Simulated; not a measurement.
In DFT-LDA with PAW potentials, BAs in the zinc blende structure (F-43m) relaxes to a = 4.732 Å. As has 4 nearest neighbours from 2.05 Å (tetrahedral); B has 4 nearest neighbours from 2.05 Å (tetrahedral). Against the elements it lies at -0.041 eV/atom, with no fitted shifts.

It is gapped at this level: 1.10 eV (indirect). The valence maximum lies at Γ and the conduction minimum on the Γ–X line, 80 % of the way from Γ (6 equivalent valleys). The electron mass is 0.21, 0.21, 1.1 mₑ (principal values).

An equation-of-state fit gives a bulk modulus of 147 GPa. The relaxed-ion elastic constants in GPa are C11 = 290, C12 = 75.8, C44 = 156. The elastic constants imply a Debye temperature near 691 K. Perturbation theory gives ε∞ = 9.66. Letting the ions move raises it to ε0 = 9.78. Born charges are As +0.54, B -0.54 e. The phonon dispersion is stable (no imaginary branch). Without the LO–TO term the highest mode at Γ lies at 700 cm^-1.

Measured, for comparison: gap (eV) 1.82 [indirect, absorption edge; room temperature; sources disagree; as given in Joon Sang Kang, Man Li, Huan Wu et al., Applied Physics Letters (2019), arXiv:1911.11281] against 1.10 (no spin–orbit coupling); a (Å) 4.777 [room temperature; as given in M J Lucero, T M Henderson, G E Scuseria, Journal of Physics Condensed Matter (2012), arXiv:1111.4515] against 4.732; B₀ (GPa) 142 [temperature not stated; as given in PMC11618452 (zinc blende boron arsenide), quoting Tian et al.] against 147. The calculation is for a static lattice.

The LDA relaxation kept the symmetry of its start. The references are the lowest solids computed at this level, not always the standard phases. Spin–orbit coupling is left out wherever it is not named.

Potentials: the later of the program's two PAW sets.
